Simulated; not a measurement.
How well does each level of theory give the Born effective charge (magnitude) of rock-salt CaO?

Reference value: 2.26 e (measured, temperature not stated, no zero-point or thermal correction, magnitude, our sources range from 2.26 to 2.30; as tabulated in Posternak et al. (1997), arXiv:cond-mat/9702086).

```
level (code)     value (e)  cell (Å³/atom)  difference (%)
---------------  ---------  --------------  --------------
LDA          2.37           13.04            +4.9
PBE          2.35           14.09            +4.0
PBEsol       2.36           13.54            +4.4
r²SCAN       2.33           13.78            +3.1
```

Once the reference is moved by up to 3.0 % (a margin picked here for doubts on the reference and the settings, and for temperature and zero-point motion) and values within 1.0 % count as equal, the nearest can be r²SCAN (+3.1 %) or PBE (+4.0 %). Within 10 %: LDA, PBE, PBEsol, r²SCAN. All 4 levels lie above the reference.

The reference isn't brought to a static lattice, while the calculations are for one, so the differences are not the levels' errors alone.  Each level is taken at its own relaxed cell. Cutoffs and k meshes differ between the levels. The program's density-functional and Hartree–Fock values are scalar-relativistic unless marked +SOC, with PAW data made under PBE.

Differences are worked out from the printed values.

The program is a quantum-chemistry and plane-wave code.
